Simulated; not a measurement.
Problem. La$_{2}$O$_{3}$ (La2O3 or Ni2Al3 type, space group No. 164) is relaxed with PBE in a plane-wave PAW code. What lattice parameters of the conventional cell result?

Solution. a = 3.940 Å, c = 6.188 Å.

Problem. Give the free coordinates with the occupied sites.

Solution. In one choice of origin and axes:

```
atom  site  symmetry       x       y       z
----  ----  --------  ------  ------  ------
La      2d       3m.  0.3333  0.6667  0.2474
O       2d       3m.  0.6667  0.3333  0.3547
O       1a      -3m.  0.0000  0.0000  0.0000
```

Problem. Is it a metal or does it have a gap at this level?

Solution. A gap of 3.83 eV, indirect.

Measured, for comparison: gap (eV) 5.50 [optical gap; temperature not stated; phase assumed; as given in arXiv:1208.0503] against 3.83 (no spin–orbit coupling); a (Å) 3.934 [room temperature; 300 K; as given in Juan A. Santana, Jaron T. Krogel, Paul R. C. Kent et al., The Journal of Chemical Physics (2016), arXiv:1608.06321] against 3.940; c (Å) 6.130 [temperature not stated; as given in arXiv:1107.4261] against 6.188. The calculation is for a static lattice.

Space group P-3m1 (La2O3 or Ni2Al3 type). The cell was relaxed with PBE under the symmetry of its start. Scalar-relativistic: spin–orbit coupling is off unless named, which matters more the heavier the elements.

Potentials: the later of the program's two PAW sets.
